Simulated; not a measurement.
# CH₃+ (singlet): the correlation ladder at distance C1–H4 = 1.504 Å, cc-pVDZ, part 2 of 2

Gaussian basis; cc-pVDZ, core rule «outside noble gas», up to 1 orbitals frozen.

### 12 CASSCF and NEVPT2, 6 electrons in 7 orbitals

Input file in.yaml:

```yaml
crystal:
  periodic: [false, false, false]
  atoms:
    - {symbol: C, position_ang: [0.013465, 0.024022, -0.000076]}
    - {symbol: H, position_ang: [1.106617, 0.037919, -0.000310]}
    - {symbol: H, position_ang: [-0.545148, 0.963766, -0.002879]}
    - {symbol: H, position_ang: [-0.721916, -1.287929, 0.004100]}
basis:
  gaussian: {orbitals: cc-pVDZ}
total_charge: 1
correlation: {method: sc_nevpt2, electrons: outside_noble_gas, active_space: {window: {electrons: 6, orbitals: 7}, shells: [{species: C, l: s, shell: 2}, {species: C, l: p, shell: 2}, {species: H, l: s, shell: 1}]}}
```

Command:

```bash
$ dft run in.yaml --threads 1 --pin off --events-out ev --progress --plain --max-ram 2393MiB
```

The log of the run:

```text
Functional definition: HF
  name "HF"
  cite "Fock, Z. Phys. 61, 126 (1930) doi:10.1007/BF01340294"
  parent pbe
  exchange = exact_x
  correlation = 0
516 factors; integrals over basis functions are off by at most 1.6e-7 eV
mean field evaluation 1: about -1065.4677 eV, gradient 1.2e1 eV
mean field evaluation 2: about -1065.4669 eV, gradient 1.2e1 eV
mean field evaluation 4: about -1065.9727 eV, gradient 7.9e-1 eV
mean field evaluation 8: about -1065.9755 eV, gradient 9.1e-7 eV
mean field -1065.97554714 eV, -39.1738788133 hartree, gradient 1.3e-6 eV, S^2 0.000000; 0 other end points of the search recorded, 0 dependent functions left out
reference -1065.97554714 eV, -39.1738788133 hartree; 4, 4 occupied and 25, 25 virtual orbitals, 516 factors
state -1068.08522859 eV, -39.2514081764 hartree
state -1068.08522859 eV, -39.2514081764 hartree; corrected -1069.39237810 eV, -39.2994450349 hartree
Total energy: -1069.39237810 eV, -39.2994450349 hartree
Checks for a lower state left out: starts, orbital_swaps
```

Wall time 0.51 s (1 thread of Intel Xeon Platinum 8488C, shared host).

From the report: 321 determinants; active occupations 1.98, 1.98, 1.94, 0.05, 0.02, 0.02, 0.01.

### 13 Full CI

in.yaml: that of step 12 with these lines changed.

```diff
@@ -10,2 +10,2 @@
 total_charge: 1
-correlation: {method: sc_nevpt2, electrons: outside_noble_gas, active_space: {window: {electrons: 6, orbitals: 7}, shells: [{species: C, l: s, shell: 2}, {species: C, l: p, shell: 2}, {species: H, l: s, shell: 1}]}}
+correlation: {method: fci, electrons: outside_noble_gas}
```

Launched as before.

The log of the run:

```text
Functional definition: HF
  name "HF"
  cite "Fock, Z. Phys. 61, 126 (1930) doi:10.1007/BF01340294"
  parent pbe
  exchange = exact_x
  correlation = 0
516 factors; integrals over basis functions are off by at most 1.6e-7 eV
mean field evaluation 1: about -1065.4677 eV, gradient 1.2e1 eV
mean field evaluation 2: about -1065.4669 eV, gradient 1.2e1 eV
mean field evaluation 4: about -1065.9727 eV, gradient 7.9e-1 eV
mean field evaluation 8: about -1065.9755 eV, gradient 9.1e-7 eV
mean field -1065.97554714 eV, -39.1738788133 hartree, gradient 1.3e-6 eV, S^2 0.000000; 0 other end points of the search recorded, 0 dependent functions left out
1 core orbitals not correlated: weight in the atoms' cores, before any rotation towards them, 1.000 or more for the frozen orbitals, at most 0.000 for the correlated occupied ones
reference -1065.97554714 eV, -39.1738788133 hartree; 3, 3 occupied and 25, 25 virtual orbitals, 516 factors
state -1069.83378629 eV, -39.3156664869 hartree
Total energy: -1069.83378629 eV, -39.3156664869 hartree
```

Run time: 6.5 s. Hardware: 1 thread of Intel Xeon Platinum 8488C, shared host; peak memory 0.32 GiB.

From the report: 2,701,046 determinants, symmetry A1.

### 14 How many determinants matter

Natural occupations of the FCI state about the gap (report; correlated orbitals 1 to 10): 1.963, 1.960, 1.931, 0.051, 0.020, 0.020, 0.018, 0.007, 0.007, 0.006. The count of effectively unpaired electrons, Σ n²(2 − n)², is 0.04; a single determinant of this spin has 0.

### 15 Misses and costs

The yardstick is full CI for this spin, exact in this basis with these frozen cores. Rows without a time come out of other runs: HF, MP2 and CCSD of CCSD(T), CCSDT of CCSDT(Q), CASSCF and MRCISD of the multireference runs.

Differences are taken before rounding.

| method | energy from the lowest RHF (kJ/mol) | from FCI (kJ/mol) | time |
| --- | --- | --- | --- |
| RHF | 0.0 | +372.3 |  |
| RMP2 | -294.9 | +77.3 |  |
| CISD | -351.7 | +20.5 | 0.42 s |
| RCCSD | -364.4 | +7.9 |  |
| RCCSD(T) | -370.7 | +1.6 | 0.15 s |
| BCCD(T) | -370.7 | +1.6 | 0.21 s |
| RCCSDT | -371.9 | +0.3 |  |
| RCCSDT(Q) | -372.2 | +0.1 | 0.57 s |
| RCCSDTQ | -372.3 | 0.0 | 6.5 s |
| CASSCF pair | -75.6 | +296.7 |  |
| NEVPT2 pair | -308.9 | +63.3 | 0.18 s |
| MRCISD pair | -359.4 | +12.8 |  |
| MRCISD+Q pair | -372.6 | -0.4 | 0.27 s |
| CASSCF valence | -203.6 | +168.7 |  |
| NEVPT2 valence | -329.7 | +42.6 | 0.51 s |
| MRCISD valence | -367.4 | +4.9 |  |
| MRCISD+Q valence | -371.4 | +0.9 | 0.99 s |
| MRCISD+Q(relaxed) valence | -373.5 | -1.3 | 1.2 s |
| FCI | -372.3 | 0 | 6.5 s |

Among the levels timed on like hardware and quicker than the yardstick, those that no quicker one beats, quickest first: RCCSD(T) (0.15 s, +1.6 kJ/mol); BCCD(T) (0.21 s, +1.6 kJ/mol); MRCISD+Q pair (0.27 s, -0.4 kJ/mol); RCCSDT(Q) (0.57 s, +0.1 kJ/mol). Runs this short are mostly start-up, so their order is noise.

### 16 Results

This closing draws on all 2 parts.

```
                         quantity                                                                                                      value
         FCI below the RHF energy                                                                                                 -3.8582 eV
                    RMP2 from FCI                                                                                               +77.3 kJ/mol
                   RCCSD from FCI                                                                                                +7.9 kJ/mol
                RCCSD(T) from FCI                                                                                                +1.6 kJ/mol
               RCCSDT(Q) from FCI                                                                                                +0.1 kJ/mol
             NEVPT2 pair from FCI                                                                                               +63.3 kJ/mol
           MRCISD+Q pair from FCI                                                                                                -0.4 kJ/mol
          NEVPT2 valence from FCI                                                                                               +42.6 kJ/mol
levels within 1 kcal/mol (43 meV)  RCCSD(T), BCCD(T), RCCSDT, RCCSDT(Q), RCCSDTQ, MRCISD+Q pair, MRCISD+Q valence, MRCISD+Q(relaxed) valence
                    T1 diagnostic                                                                                                      0.007
   effectively unpaired electrons                                                                                                       0.04
```

In words: RCCSD(T) lands +1.6 kJ/mol from the yardstick (0.4 % of the correlation energy). MRCISD+Q pair, MRCISD+Q(relaxed) valence fall below full CI: the +Q correction isn't variational, and the cores differ from full CI's. One determinant dominates. Of the multireference levels listed MRCISD+Q pair comes nearest in total energy (-0.4 kJ/mol), which doesn't show that its space is the better one. These misses are within one basis, not against nature.
